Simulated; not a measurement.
Task: GeO2 (rutile, P4_2/mnm) is relaxed with plane-wave PAW LDA. What lattice parameters of the conventional cell result?

Result: a = 4.379 Å, c = 2.864 Å.

Task: Give the free coordinates with the occupied sites.

Result: In one choice of origin and axes:

```tsv
atom	site	symmetry	x	y	z
Ge	2a	m.mm	0.0000	0.0000	0.0000
O	4f	m.2m	0.3058	0.3058	0.0000
```

Task: Is it a metal or does it have a gap at this level?

Result: A gap of 1.91 eV, direct.

Measured, for comparison: gap (eV) 4.68 [direct (forbidden), UV absorption; temperature not stated; as given in Kelsey A. Mengle, Sieun Chae, Emmanouil Kioupakis, Journal of Applied Physics (2019), arXiv:1905.10301] against 1.91 (no spin–orbit coupling); a (Å) 4.397 [temperature not stated; as given in Shoichiro Saito, Tomoya Ono, Japanese Journal of Applied Physics (2011), arXiv:1008.4998] against 4.379; c (Å) 2.862 [room temperature; as given in Zenji Hiroi, Progress in Solid State Chemistry (2015), arXiv:1503.02262] against 2.864. The calculation is for a static lattice.

The cell was relaxed with LDA under the symmetry of its start; phonons on a q-mesh show no instability. Scalar-relativistic: spin–orbit coupling is off unless named, which matters more the heavier the elements.

Potentials: the later of the program's two PAW sets.
